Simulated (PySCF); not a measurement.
For zinc-blende AlP, Hartree–Fock (PySCF, GTH pseudopotentials, Gaussian basis) gives:

| Quantity | Result |
|---|---|
| lattice parameter a | 5.537 Å |
| bulk modulus B0 | 95.5 GPa |
| cohesive energy | 2.81 eV/atom |

Q: What does MP2 (PySCF, GTH pseudopotentials, Gaussian basis) give for the same quantities?

A: 
- lattice constant a: 5.441 Å (falls by 1.7 %)
- bulk modulus: 97.0 GPa (1.6 % higher, which is within the numerical uncertainty of about 3 %, so no clear change)
- cohesive energy: 4.67 eV/atom (rises by 1.86 eV/atom)

For comparison: lattice constant a 5.451 Å (measured, static lattice: zero-point anharmonic expansion removed; as tabulated in Mejia-Rodriguez and Trickey (2018), arXiv:1807.09216); cohesive energy 4.32 eV/atom (measured, static lattice: zero-point vibration energy added, our sources range from 4.20 to 4.32; as tabulated in Mejia-Rodriguez and Trickey (2018), arXiv:1807.09216).

Changes are worked out from the printed values.

Unless a cell is named, each level is at its own relaxed cell (Hartree–Fock 21.22, MP2 20.14 Å³/atom).
